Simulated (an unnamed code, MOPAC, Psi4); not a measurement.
Enthalpy of formation at 298 K: 7 cases among saturated hydrocarbons, in kcal/mol, species as SMILES. Conventions: dispersion terms only where a functional's name holds one; spin-orbit terms left out; non-relativistic; PM7 with its own dispersion and hydrogen-bond terms; open shells spin-unrestricted; six Cartesian d functions in 6-31G* and its kin unless marked 5d. Ab initio and DFT rows: single points at B3LYP-D3(BJ) geometries (unnamed code), with unscaled harmonic terms from B3LYP/6-31G* (unnamed code) at its own minima, enthalpies of formation by atomisation with measured atoms. Semi-empirical rows: MOPAC heats of formation at their own minima for 298 K.

Measured values: Active Thermochemical Tables 1.112 (ions: stationary electron), as tabulated in the package chemicals; G2/97 table in ASE (Curtiss et al.); they hold spin-orbit and core effects, anharmonicity and other conformers. For C1[C@H]2C[C@@H]12 (enthalpy of formation at 298 K) the tabulated value and RI-MP2/CBS(cc-pVTZ,cc-pVQZ)+[CCSD(T)-MP2]/cc-pVTZ (unnamed code) part by 4.5 kcal/mol: another conformer or state, missing terms or a fault of the table's entry are possible. For C1CC12CC2 (enthalpy of formation at 298 K) the tabulated value and RI-MP2/CBS(cc-pVTZ,cc-pVQZ)+[CCSD(T)-MP2]/cc-pVTZ (unnamed code) part by 3.2 kcal/mol: another conformer or state, missing terms or a fault of the table's entry are possible.

| species | atoms | measured | error of PM7 (MOPAC) | error of AM1 (MOPAC) | error of wB97X-D/6-31G* (Psi4) | error of PBE/def2-TZVPD (unnamed code) | error of wB97X-V/def2-TZVPD (unnamed code) |
|---|---|---|---|---|---|---|---|
| C (CH4) | 5 | -17.8 | 3.4 | 9.0 | 0.9 | 1.3 | 2.4 |
| C1CC1 | 9 | 12.8 | -0.8 | 4.9 | -0.8 | -13.5 | -0.2 |
| C1[C@H]2C[C@@H]12 | 10 | 51.9 | 13.6 | 26.2 | 0.9 | -23.0 | -0.2 |
| CCC [propane] | 11 | -24.9 | 1.8 | 0.6 | -2.0 | -6.3 | 2.1 |
| C1CCC1 [cyclobutane] | 12 | 6.8 | -9.1 | -7.8 | -4.4 | -16.4 | -0.3 |
| C1C2(CC2)C1 | 13 | 44.3 | -5.8 | 6.1 | -3.8 | -29.4 | -3.2 |
| CCCC | 14 | -30.1 | 1.9 | -1.1 | -2.9 | -9.4 | 2.4 |

```json
[
 {"level": "PM7 (MOPAC)", "cases": "7", "mean signed error": "0.71", "mean absolute error": "5.20", "median absolute error": "3.40", "largest absolute error": "13.6"},
 {"level": "AM1 (MOPAC)", "cases": "7", "mean signed error": "5.41", "mean absolute error": "7.96", "median absolute error": "6.10", "largest absolute error": "26.2"},
 {"level": "wB97X-D/6-31G* (Psi4)", "cases": "7", "mean signed error": "-1.73", "mean absolute error": "2.24", "median absolute error": "2.00", "largest absolute error": "4.4"},
 {"level": "PBE/def2-TZVPD (unnamed code)", "cases": "7", "mean signed error": "-13.81", "mean absolute error": "14.19", "median absolute error": "13.50", "largest absolute error": "29.4"},
 {"level": "wB97X-V/def2-TZVPD (unnamed code)", "cases": "7", "mean signed error": "0.43", "mean absolute error": "1.54", "median absolute error": "2.10", "largest absolute error": "3.2"}
]
```

PM7 lies above in 4 of 7 cases and within 2 kcal/mol in 3; mean signed error 0.71 kcal/mol, mean absolute 5.20 kcal/mol (4.90 over the 4 cases of up to 11 atoms, 5.60 over the larger). These figures hold for the species listed.

How the rows were picked: cases drawn at random among the computed members of the class that have a tabulated value. The batch they came from held 7 cases of this property in the class: 7 with a tabulated value, 0 with clean coupled cluster alone, 0 with neither, which enter no statistics. The levels are drawn from those run on every case listed, the commonest habits more often. No case is left out for the size of its miss. Left out are saddle points of the reference geometry, anions that the best level run finds unbound, excited spin states, species near biochemistry, 298 K rows of species without real B3LYP wavenumbers, cases with under five habitual levels, runs that failed or that the program found above a lower state of the same kind, table entries that another table contradicts, and a share of species set aside by lot.
